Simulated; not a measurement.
K2S (anti-fluorite, space group No. 225), plane-wave PAW PBE, all energies at zero smearing, with the estimated change up to a 700 eV cutoff added, with one set of potentials and settings (totals compare only within such a set). Cell of 3 atoms (2 K, 1 S): -3980.860 eV.

```csv
element,reference phase,E (eV/atom)
K,"Im-3m, 1 atoms in the cell",-1537.7858
S,"Fddd, 32 atoms in the cell",-902.0599
```

Formation energy per atom, worked out: (-3980.860 − 2×(-1537.7858) − 1×(-902.0599))/3 = -1.076 eV/atom (-104 kJ per mol of atoms), at 0 K, without zero-point energy or fitted corrections.

Measured, for comparison: ΔH_f (eV/atom) -1.31 [room temperature; 298 K; as given in Yubo Zhang, Daniil A. Kitchaev, Julia Yang et al., npj Computational Materials (2018), doi:10.1038/s41524-018-0065-z] against -1.08. The calculation is for a static lattice.

Space group Fm-3m (anti-fluorite). The PBE relaxation kept the symmetry of its start; phonons on a q-mesh show no instability. The references are the lowest solids computed at this level, not always the standard phases.

Potentials: the later of the program's two PAW sets.
